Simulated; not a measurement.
# SiH₂O (singlet): SPW92, PBE, r2SCAN, PBE0, B3LYP over a scan of the distance Si1–O2, cc-pVTZ, part 2 of 3

Gaussian basis; cc-pVTZ, all electrons in the functionals.

## 17. r2SCAN, 2.341 Å

in.yaml

```yaml
crystal:
  periodic: [false, false, false]
  atoms:
    - {symbol: Si, position_ang: [0.000000, -0.161273, 0.854692]}
    - {symbol: O, position_ang: [0.000000, 0.235128, -1.452503]}
    - {symbol: H, position_ang: [0.000000, 1.323868, 1.229201]}
    - {symbol: H, position_ang: [0.000000, -0.562391, -1.988437]}
basis:
  gaussian: {orbitals: cc-pVTZ}
magnetization: {spin_polarized: true, initial_magnetization: 0}
hamiltonian: {xc: {name: r2SCAN}}
output: {forces: true}
```

Launch:

```console
dft run in.yaml --threads 1 --pin off --events-out ev --progress --plain --max-ram 8192MiB --backend cpu
```

What it wrote (excerpt; [...] marks lines left out):

```text
Functional definition: r2SCAN
  name "r2SCAN"
  cite "Furness, Kaplan, Ning, Perdew & Sun, J. Phys. Chem. Lett. 11, 8208 (2020) doi:10.1021/acs.jpclett.0c02405"
  cite "Furness, Kaplan, Ning, Perdew & Sun, J. Phys. Chem. Lett. 11, 9248 (2020) doi:10.1021/acs.jpclett.0c03077"
  parent r2scan
[...]
562 factors; their error is unknown
[...]
Total energy: -9953.66749145 eV, -365.7905334726 hartree
Atom 0 at     0.000000    -0.161273     0.854692 Å, force    -0.000000     0.155648    -3.669505 eV/Å
Atom 1 at     0.000000     0.235128    -1.452503 Å, force    -0.000000     0.339681     3.606180 eV/Å
Atom 2 at     0.000000     1.323868     1.229201 Å, force     0.000000     0.042937    -0.340019 eV/Å
Atom 3 at     0.000000    -0.562391    -1.988437 Å, force     0.000000    -0.538265     0.403344 eV/Å
Dipole moment:     0.000000    -0.250420     0.427266 e Å
```

Run time: 12 s. Hardware: 1 thread of AMD EPYC 7R13, shared host.

From the report: ⟨S²⟩ of the determinant 0.000 (pure singlet: 0.00).

From 1.657 Å: +227.4 kJ/mol.

## 18. r2SCAN, 3.050 Å

in.yaml

```yaml
crystal:
  periodic: [false, false, false]
  atoms:
    - {symbol: Si, position_ang: [0.000000, -0.205563, 1.112476]}
    - {symbol: O, position_ang: [0.000000, 0.310893, -1.893480]}
    - {symbol: H, position_ang: [0.000000, 1.279578, 1.486985]}
    - {symbol: H, position_ang: [0.000000, -0.486626, -2.429414]}
basis:
  gaussian: {orbitals: cc-pVTZ}
magnetization: {spin_polarized: true, initial_magnetization: 0}
hamiltonian: {xc: {name: r2SCAN}}
output: {forces: true}
```

Launched as before.

What it wrote:

```text
Functional definition: r2SCAN
  name "r2SCAN"
  cite "Furness, Kaplan, Ning, Perdew & Sun, J. Phys. Chem. Lett. 11, 8208 (2020) doi:10.1021/acs.jpclett.0c02405"
  cite "Furness, Kaplan, Ning, Perdew & Sun, J. Phys. Chem. Lett. 11, 9248 (2020) doi:10.1021/acs.jpclett.0c03077"
  parent r2scan
  parameter k0 = 0.174
  parameter k1 = 0.065
  parameter a1 = 4.9479
  exchange = r2scan_x(k0 = k0, k1 = k1, a1 = a1)
  correlation = r2scan_c
562 factors; their error is unknown
mean field evaluation 1: about -9940.2141 eV, gradient 5.0e1 eV
mean field evaluation 2: about -9659.1151 eV, gradient 1.2e2 eV
mean field evaluation 4: about -9946.2324 eV, gradient 3.1e1 eV
mean field evaluation 8: about -9948.5086 eV, gradient 2.4e1 eV
mean field evaluation 16: about -9951.5019 eV, gradient 8.5e-3 eV
mean field evaluation 32: about -9951.5090 eV, gradient 6.1e-1 eV
mean field evaluation 64: about -9951.4799 eV, gradient 3.3e0 eV
mean field evaluation 96: about -9951.3742 eV, gradient 5.4e0 eV
mean field evaluation 128: about -9951.6065 eV, gradient 1.1e0 eV
mean field evaluation 160: about -9944.6248 eV, gradient 2.3e1 eV
mean field evaluation 192: about -9951.0580 eV, gradient 2.9e-1 eV
mean field evaluation 224: about -9951.5979 eV, gradient 9.3e-1 eV
mean field evaluation 256: about -9950.8577 eV, gradient 5.1e0 eV
mean field evaluation 288: about -9950.3314 eV, gradient 9.0e0 eV
mean field -9951.62178159 eV, -365.7153550218 hartree, gradient 1.5e-8 eV, S^2 0.479876; 23 other end points of the search recorded, 0 dependent functions left out
the calculation of the forces begins
reference -9951.62179244 eV, -365.7153554205 hartree; 12, 12 occupied and 80, 80 virtual orbitals, 562 factors
WARN: the results are in doubt because the forces break the atoms' symmetry
Total energy: -9951.62179244 eV, -365.7153554205 hartree
Atom 0 at     0.000000    -0.205563     1.112476 Å, force    -0.009690     0.036829    -1.336051 eV/Å
Atom 1 at     0.000000     0.310893    -1.893480 Å, force    -0.022947     0.512319     1.411495 eV/Å
Atom 2 at     0.000000     1.279578     1.486985 Å, force     0.011904     0.005363    -0.183535 eV/Å
Atom 3 at     0.000000    -0.486626    -2.429414 Å, force     0.020734    -0.554512     0.108091 eV/Å
Dipole moment:    -0.001580    -0.286005     0.567906 e Å
In doubt: the forces break the atoms' symmetry
```

It took 78 s on 1 thread of AMD EPYC 7R13, shared host.

From the report: ⟨S²⟩ of the determinant 0.480 (pure singlet: 0.00). The program marks this result as in doubt; its last lines say why.

From 1.657 Å: +424.8 kJ/mol.

## 19. r2SCAN, 4.498 Å

in.yaml

```yaml
crystal:
  periodic: [false, false, false]
  atoms:
    - {symbol: Si, position_ang: [0.000000, -0.296018, 1.638953]}
    - {symbol: O, position_ang: [0.000000, 0.465628, -2.794093]}
    - {symbol: H, position_ang: [0.000000, 1.189123, 2.013462]}
    - {symbol: H, position_ang: [0.000000, -0.331891, -3.330027]}
basis:
  gaussian: {orbitals: cc-pVTZ}
magnetization: {spin_polarized: true, initial_magnetization: 0}
hamiltonian: {xc: {name: r2SCAN}}
```

The command is unchanged.

What it wrote (excerpt; [...] marks lines left out):

```text
Functional definition: r2SCAN
  name "r2SCAN"
  cite "Furness, Kaplan, Ning, Perdew & Sun, J. Phys. Chem. Lett. 11, 8208 (2020) doi:10.1021/acs.jpclett.0c02405"
  cite "Furness, Kaplan, Ning, Perdew & Sun, J. Phys. Chem. Lett. 11, 9248 (2020) doi:10.1021/acs.jpclett.0c03077"
  parent r2scan
[...]
562 factors; their error is unknown
[...]
mean field -9950.90302860 eV, -365.6889413368 hartree, gradient 8.0e-6 eV, S^2 0.920550; 16 other end points of the search recorded, 0 dependent functions left out
reference -9950.90304031 eV, -365.6889417672 hartree; 12, 12 occupied and 80, 80 virtual orbitals, 562 factors
Total energy: -9950.90304031 eV, -365.6889417672 hartree
```

Wall time 80 s (1 thread of AMD EPYC 7R13, shared host).

From the report: ⟨S²⟩ of the determinant 0.921 (pure singlet: 0.00). The determinant is far from a pure spin state, so its energy mixes those of several spin states (harmless only where they are near-degenerate, as at dissociation).

From 1.657 Å: +494.1 kJ/mol.

## 20. PBE0, 1.508 Å

in.yaml

```yaml
crystal:
  periodic: [false, false, false]
  atoms:
    - {symbol: Si, position_ang: [0.000000, -0.109237, 0.551822]}
    - {symbol: O, position_ang: [0.000000, 0.146113, -0.934402]}
    - {symbol: H, position_ang: [0.000000, 1.375904, 0.926331]}
    - {symbol: H, position_ang: [0.000000, -0.651406, -1.470336]}
basis:
  gaussian: {orbitals: cc-pVTZ}
magnetization: {spin_polarized: true, initial_magnetization: 0}
hamiltonian: {xc: {name: PBE0}}
output: {forces: true, orbitals: {seedname: orbitals}}
```

Same command.

What it wrote (excerpt; [...] marks lines left out):

```text
Functional definition: PBE0
  name "PBE0"
  cite "Adamo & Barone, J. Chem. Phys. 110, 6158 (1999) doi:10.1063/1.478522"
  cite "Perdew, Burke & Ernzerhof, Phys. Rev. Lett. 77, 3865 (1996) doi:10.1103/PhysRevLett.77.3865"
  parent pbe
[...]
571 factors; their error is unknown
[...]
mean field -9951.78585970 eV, -365.7213847813 hartree, gradient 1.1e-5 eV, S^2 0.000000; 1 other end points of the search recorded, 0 dependent functions left out
[...]
Total energy: -9951.78587950 eV, -365.7213855088 hartree
Atom 0 at     0.000000    -0.109237     0.551822 Å, force     0.000000    -0.928889     6.890364 eV/Å
Atom 1 at     0.000000     0.146113    -0.934402 Å, force    -0.000000     0.602120    -6.894326 eV/Å
Atom 2 at     0.000000     1.375904     0.926331 Å, force    -0.000000     0.117576     0.241079 eV/Å
Atom 3 at     0.000000    -0.651406    -1.470336 Å, force     0.000000     0.209193    -0.237117 eV/Å
Dipole moment:    -0.000000    -0.206604    -0.297228 e Å
```

Wall time 2.7 s (1 thread of AMD EPYC 7R13, shared host).

From the report: ⟨S²⟩ of the determinant 0.000 (pure singlet: 0.00).

Orbitals, density, ELF and potential are computed afterwards from the orbital file.

Frontier orbitals at PBE0/cc-pVTZ (alpha spin), with the share of their density that lies nearest to each atom:

| orbital | energy (eV) | lies on |
| --- | --- | --- |
| HOMO-1 | -10.74 | H3 51 %; Si1 30 %; O2 16 % |
| HOMO | -6.14 | Si1 64 %; H3 24 %; O2 9 % |
| LUMO | -1.63 | Si1 72 %; H3 14 %; O2 12 % |

ELF in a plane through or near 4 of the atoms.

Ten even steps from ' ' (0.00) to '@' (1.00):
```
                      ..--++******==::                  
                    ..++%%%%@@@@@@%%**--..              
                  ::**@@@@@@@@@@@@@@@@%%==..            
                  --##@@@@@@@@@@@@@@@@%%++..            
                  ::**@@@@@@@@@@@@@@@@%%++..            
                    ..##@@@@@@**%%@@%%**--..            
                      ==**++..::::****++::              
              ::--::::::::..++%%##..++++==::..          
          ..==**%%##++++++..**####--##%%%%##++--        
          ::**@@@@@@%%##%%++::::::**@@@@@@@@@@##..      
          ::++%%@@@@%%::--##**::==@@@@@@@@@@@@@@--      
          ..--++######::==##**::==@@@@@@@@@@@@@@--      
            ..::==++##%%%%%%++....@@@@@@@@@@@@@@::      
                ..==**%%%%##--    ##@@@@@@@@@@**        
                  ::++##**==..    ==%%@@@@@@##--        
                    ..--::..      ..==++==--            
                                                        
                                                        
                                                        
                                                        
```
The map spans 8.4 Å across and 6.6 Å up, centred on the molecule. Atoms in the plane (x, y in Å): Si1 (0.5, 0.7), O2 (-0.6, -0.4), H3 (1.6, -0.3), H4 (-1.5, 0.0).

log10 of the density (e/Å³) in the same plane.

Ten even steps from '0' (-4.0) to '9' (1.7):
```
0000000001122223222211001110
0000000011223333333221111000
0000000122334444443332110000
0000001122344555544432210000
0000001223345555555433210000
0000011233455666665543221000
0000012334455667765543321000
0000123445566699966554332100
0000233456666689966654432100
0000234567777777766665432110
0000234567788876667765442110
0000234566788766667765432110
0000123456777765566655432110
0000112345566654445544332100
0000012234455544344443321100
0000000123333332223322210000
0000000012222221122221110000
0000000000111111111111000000
0000000000000000000000000000
0000000000000000000000000000
```
The map spans 8.4 Å across and 6.6 Å up, centred on the molecule. Atoms in the plane (x, y in Å): Si1 (0.5, 0.7), O2 (-0.6, -0.4), H3 (1.6, -0.3), H4 (-1.5, 0.0).

On the surface of density 0.002 e/bohr³ the electrostatic potential runs from -0.96 V near Si1 to 2.81 V near H4.

## 21. PBE0, 1.657 Å

in.yaml

```yaml
crystal:
  periodic: [false, false, false]
  atoms:
    - {symbol: Si, position_ang: [0.000000, -0.118572, 0.606157]}
    - {symbol: O, position_ang: [0.000000, 0.162082, -1.027349]}
    - {symbol: H, position_ang: [0.000000, 1.366569, 0.980666]}
    - {symbol: H, position_ang: [0.000000, -0.635437, -1.563283]}
basis:
  gaussian: {orbitals: cc-pVTZ}
magnetization: {spin_polarized: true, initial_magnetization: 0}
hamiltonian: {xc: {name: PBE0}}
output: {forces: true, orbitals: {seedname: orbitals}}
```

Launched as before.

What it wrote (excerpt; [...] marks lines left out):

```text
Functional definition: PBE0
  name "PBE0"
  cite "Adamo & Barone, J. Chem. Phys. 110, 6158 (1999) doi:10.1063/1.478522"
  cite "Perdew, Burke & Ernzerhof, Phys. Rev. Lett. 77, 3865 (1996) doi:10.1103/PhysRevLett.77.3865"
  parent pbe
[...]
571 factors; their error is unknown
[...]
mean field -9952.26748200 eV, -365.7390840744 hartree, gradient 1.5e-5 eV, S^2 0.000000; 1 other end points of the search recorded, 0 dependent functions left out
[...]
Total energy: -9952.26750188 eV, -365.7390848050 hartree
Atom 0 at     0.000000    -0.118572     0.606157 Å, force    -0.000000    -0.083062     0.167262 eV/Å
Atom 1 at     0.000000     0.162082    -1.027349 Å, force    -0.000000    -0.021140    -0.230869 eV/Å
Atom 2 at     0.000000     1.366569     0.980666 Å, force     0.000000     0.045866     0.011400 eV/Å
Atom 3 at     0.000000    -0.635437    -1.563283 Å, force     0.000000     0.058336     0.052206 eV/Å
Dipole moment:    -0.000000    -0.209297    -0.150581 e Å
```

Wall time 2.9 s (1 thread of AMD EPYC 7R13, shared host).

From the report: ⟨S²⟩ of the determinant 0.000 (pure singlet: 0.00).

## 22. PBE0, 1.854 Å

in.yaml

```yaml
crystal:
  periodic: [false, false, false]
  atoms:
    - {symbol: Si, position_ang: [0.000000, -0.130851, 0.677624]}
    - {symbol: O, position_ang: [0.000000, 0.183087, -1.149604]}
    - {symbol: H, position_ang: [0.000000, 1.354290, 1.052133]}
    - {symbol: H, position_ang: [0.000000, -0.614432, -1.685538]}
basis:
  gaussian: {orbitals: cc-pVTZ}
magnetization: {spin_polarized: true, initial_magnetization: 0}
hamiltonian: {xc: {name: PBE0}}
output: {orbitals: {seedname: orbitals}}
```

Launched as before.

What it wrote (excerpt; [...] marks lines left out):

```text
Functional definition: PBE0
  name "PBE0"
  cite "Adamo & Barone, J. Chem. Phys. 110, 6158 (1999) doi:10.1063/1.478522"
  cite "Perdew, Burke & Ernzerhof, Phys. Rev. Lett. 77, 3865 (1996) doi:10.1103/PhysRevLett.77.3865"
  parent pbe
[...]
571 factors; their error is unknown
[...]
mean field -9951.87928238 eV, -365.7248180014 hartree, gradient 5.3e-6 eV, S^2 0.000000; 1 other end points of the search recorded, 0 dependent functions left out
reference -9951.87930269 eV, -365.7248187479 hartree; 12, 12 occupied and 80, 80 virtual orbitals, 571 factors
Total energy: -9951.87930269 eV, -365.7248187479 hartree
```

Run time: 2.5 s. Hardware: 1 thread of AMD EPYC 7R13, shared host.

From the report: ⟨S²⟩ of the determinant 0.000 (pure singlet: 0.00).

From 1.657 Å: +37.5 kJ/mol.

## 23. PBE0, 2.341 Å

in.yaml

```yaml
crystal:
  periodic: [false, false, false]
  atoms:
    - {symbol: Si, position_ang: [0.000000, -0.161273, 0.854692]}
    - {symbol: O, position_ang: [0.000000, 0.235128, -1.452503]}
    - {symbol: H, position_ang: [0.000000, 1.323868, 1.229201]}
    - {symbol: H, position_ang: [0.000000, -0.562391, -1.988437]}
basis:
  gaussian: {orbitals: cc-pVTZ}
magnetization: {spin_polarized: true, initial_magnetization: 0}
hamiltonian: {xc: {name: PBE0}}
output: {forces: true, orbitals: {seedname: orbitals}}
```

Launched as before.

What it wrote (excerpt; [...] marks lines left out):

```text
Functional definition: PBE0
  name "PBE0"
  cite "Adamo & Barone, J. Chem. Phys. 110, 6158 (1999) doi:10.1063/1.478522"
  cite "Perdew, Burke & Ernzerhof, Phys. Rev. Lett. 77, 3865 (1996) doi:10.1103/PhysRevLett.77.3865"
  parent pbe
[...]
571 factors; their error is unknown
[...]
mean field -9949.80723318 eV, -365.6486715976 hartree, gradient 9.8e-6 eV, S^2 0.000000; 2 other end points of the search recorded, 0 dependent functions left out
[...]
Total energy: -9949.80725449 eV, -365.6486723809 hartree
Atom 0 at     0.000000    -0.161273     0.854692 Å, force     0.000000     0.222597    -3.861666 eV/Å
Atom 1 at     0.000000     0.235128    -1.452503 Å, force     0.000000     0.114583     3.702126 eV/Å
Atom 2 at     0.000000     1.323868     1.229201 Å, force    -0.000000     0.027983    -0.328276 eV/Å
Atom 3 at     0.000000    -0.562391    -1.988437 Å, force    -0.000000    -0.365163     0.487816 eV/Å
Dipole moment:     0.000000    -0.264956     0.508007 e Å
```

Wall time 3.4 s (1 thread of AMD EPYC 7R13, shared host).

From the report: ⟨S²⟩ of the determinant 0.000 (pure singlet: 0.00).

From 1.657 Å: +237.4 kJ/mol.

## 24. PBE0, 3.050 Å

in.yaml

```yaml
crystal:
  periodic: [false, false, false]
  atoms:
    - {symbol: Si, position_ang: [0.000000, -0.205563, 1.112476]}
    - {symbol: O, position_ang: [0.000000, 0.310893, -1.893480]}
    - {symbol: H, position_ang: [0.000000, 1.279578, 1.486985]}
    - {symbol: H, position_ang: [0.000000, -0.486626, -2.429414]}
basis:
  gaussian: {orbitals: cc-pVTZ}
magnetization: {spin_polarized: true, initial_magnetization: 0}
hamiltonian: {xc: {name: PBE0}}
output: {forces: true, orbitals: {seedname: orbitals}}
```

Launched as before.

What it wrote (excerpt; [...] marks lines left out):

```text
Functional definition: PBE0
  name "PBE0"
  cite "Adamo & Barone, J. Chem. Phys. 110, 6158 (1999) doi:10.1063/1.478522"
  cite "Perdew, Burke & Ernzerhof, Phys. Rev. Lett. 77, 3865 (1996) doi:10.1103/PhysRevLett.77.3865"
  parent pbe
[...]
571 factors; their error is unknown
[...]
mean field -9947.76705824 eV, -365.5736965518 hartree, gradient 4.7e-6 eV, S^2 0.583030; 8 other end points of the search recorded, 0 dependent functions left out
[...]
Total energy: -9947.76708116 eV, -365.5736973939 hartree
Atom 0 at     0.000000    -0.205563     1.112476 Å, force     0.000000     0.018430    -1.159838 eV/Å
Atom 1 at     0.000000     0.310893    -1.893480 Å, force     0.000000     0.420348     1.153139 eV/Å
Atom 2 at     0.000000     1.279578     1.486985 Å, force    -0.000000     0.007953    -0.153980 eV/Å
Atom 3 at     0.000000    -0.486626    -2.429414 Å, force    -0.000000    -0.446731     0.160680 eV/Å
Dipole moment:     0.000000    -0.283109     0.501520 e Å
```

Run time: 20 s. Hardware: 1 thread of AMD EPYC 7R13, shared host.

From the report: ⟨S²⟩ of the determinant 0.583 (pure singlet: 0.00). The determinant is far from a pure spin state, so its energy mixes those of several spin states (harmless only where they are near-degenerate, as at dissociation).

From 1.657 Å: +434.2 kJ/mol.

## 25. PBE0, 4.498 Å

in.yaml

```yaml
crystal:
  periodic: [false, false, false]
  atoms:
    - {symbol: Si, position_ang: [0.000000, -0.296018, 1.638953]}
    - {symbol: O, position_ang: [0.000000, 0.465628, -2.794093]}
    - {symbol: H, position_ang: [0.000000, 1.189123, 2.013462]}
    - {symbol: H, position_ang: [0.000000, -0.331891, -3.330027]}
basis:
  gaussian: {orbitals: cc-pVTZ}
magnetization: {spin_polarized: true, initial_magnetization: 0}
hamiltonian: {xc: {name: PBE0}}
output: {orbitals: {seedname: orbitals}}
```

Launched as before.

What it wrote (excerpt; [...] marks lines left out):

```text
Functional definition: PBE0
  name "PBE0"
  cite "Adamo & Barone, J. Chem. Phys. 110, 6158 (1999) doi:10.1063/1.478522"
  cite "Perdew, Burke & Ernzerhof, Phys. Rev. Lett. 77, 3865 (1996) doi:10.1103/PhysRevLett.77.3865"
  parent pbe
[...]
571 factors; their error is unknown
[...]
mean field -9947.15929909 eV, -365.5513618148 hartree, gradient 1.8e-6 eV, S^2 1.006886; 8 other end points of the search recorded, 0 dependent functions left out
reference -9947.15932491 eV, -365.5513627638 hartree; 12, 12 occupied and 80, 80 virtual orbitals, 571 factors
Total energy: -9947.15932491 eV, -365.5513627638 hartree
```

Wall time 28 s (1 thread of AMD EPYC 7R13, shared host).

From the report: ⟨S²⟩ of the determinant 1.007 (pure singlet: 0.00). The determinant is far from a pure spin state, so its energy mixes those of several spin states (harmless only where they are near-degenerate, as at dissociation).

From 1.657 Å: +492.9 kJ/mol.

## 26. B3LYP, 1.508 Å

in.yaml

```yaml
crystal:
  periodic: [false, false, false]
  atoms:
    - {symbol: Si, position_ang: [0.000000, -0.109237, 0.551822]}
    - {symbol: O, position_ang: [0.000000, 0.146113, -0.934402]}
    - {symbol: H, position_ang: [0.000000, 1.375904, 0.926331]}
    - {symbol: H, position_ang: [0.000000, -0.651406, -1.470336]}
basis:
  gaussian: {orbitals: cc-pVTZ}
magnetization: {spin_polarized: true, initial_magnetization: 0}
hamiltonian: {xc: {name: B3LYP}}
```

Launched as before.

What it wrote (excerpt; [...] marks lines left out):

```text
Functional definition: B3LYP
  name "B3LYP"
  cite "Stephens, Devlin, Chabalowski & Frisch, J. Phys. Chem. 98, 11623 (1994) doi:10.1021/j100096a001"
  cite "Becke, Phys. Rev. A 38, 3098 (1988) doi:10.1103/PhysRevA.38.3098"
  cite "Lee, Yang & Parr, Phys. Rev. B 37, 785 (1988) doi:10.1103/PhysRevB.37.785"
  cite "Vosko, Wilk & Nusair, Can. J. Phys. 58, 1200 (1980) doi:10.1139/p80-159"
[...]
571 factors; their error is unknown
[...]
mean field -9958.04074093 eV, -365.9512474269 hartree, gradient 9.9e-6 eV, S^2 0.000000; 1 other end points of the search recorded, 0 dependent functions left out
reference -9958.04092137 eV, -365.9512540579 hartree; 12, 12 occupied and 80, 80 virtual orbitals, 571 factors
Total energy: -9958.04092137 eV, -365.9512540579 hartree
```

It took 2.3 s on 1 thread of AMD EPYC 7R13, shared host.

From the report: ⟨S²⟩ of the determinant 0.000 (pure singlet: 0.00).

## 27. B3LYP, 1.657 Å

in.yaml

```yaml
crystal:
  periodic: [false, false, false]
  atoms:
    - {symbol: Si, position_ang: [0.000000, -0.118572, 0.606157]}
    - {symbol: O, position_ang: [0.000000, 0.162082, -1.027349]}
    - {symbol: H, position_ang: [0.000000, 1.366569, 0.980666]}
    - {symbol: H, position_ang: [0.000000, -0.635437, -1.563283]}
basis:
  gaussian: {orbitals: cc-pVTZ}
magnetization: {spin_polarized: true, initial_magnetization: 0}
hamiltonian: {xc: {name: B3LYP}}
```

Launched as before.

What it wrote (excerpt; [...] marks lines left out):

```text
Functional definition: B3LYP
  name "B3LYP"
  cite "Stephens, Devlin, Chabalowski & Frisch, J. Phys. Chem. 98, 11623 (1994) doi:10.1021/j100096a001"
  cite "Becke, Phys. Rev. A 38, 3098 (1988) doi:10.1103/PhysRevA.38.3098"
  cite "Lee, Yang & Parr, Phys. Rev. B 37, 785 (1988) doi:10.1103/PhysRevB.37.785"
  cite "Vosko, Wilk & Nusair, Can. J. Phys. 58, 1200 (1980) doi:10.1139/p80-159"
[...]
571 factors; their error is unknown
[...]
mean field -9958.55480373 eV, -365.9701388861 hartree, gradient 2.0e-5 eV, S^2 0.000000; 1 other end points of the search recorded, 0 dependent functions left out
reference -9958.55498312 eV, -365.9701454787 hartree; 12, 12 occupied and 80, 80 virtual orbitals, 571 factors
Total energy: -9958.55498312 eV, -365.9701454787 hartree
```

Wall time 2.1 s (1 thread of AMD EPYC 7R13, shared host).

From the report: ⟨S²⟩ of the determinant 0.000 (pure singlet: 0.00).

(Part 2 of 3 ends here.)
